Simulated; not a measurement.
Rock-salt SrSe

Level of theory: LDA (plane waves, PAW).

Run with plane-wave cutoff 520 eV, 10×10×10 k mesh, Fermi–Dirac smearing 0.01 eV, scalar-relativistic PAW data made under PBE.

Cell: relaxed at this level.

```yaml
volume_per_atom: 28.68 Å³/atom
bulk_modulus: 50.0 GPa
equilibrium_lattice_constant_a: 6.122 Å
band_gap: 1.91 eV
smallest_direct_gap_on_the_k_points_sampled: 2.50 eV
"Γ–Γ gap": 3.00 eV
pressure derivative B′ of the bulk modulus: 4.3
```

Measured, for comparison: equilibrium volume per atom 30.28 Å³/atom, lattice constant a 6.234 Å (room temperature, no zero-point or thermal correction; as tabulated in Lucero et al. (2012), arXiv:1111.4515). Computed (rounded) less measured: equilibrium volume per atom -5.3 %, lattice constant a -1.8 %. A static lattice is as a rule a little smaller and stiffer than an uncorrected measurement, which can account for part of this.

Spin–orbit coupling is not included.

Static lattice: no zero-point or thermal effects.

The result took about 28 core-seconds (a rough figure).
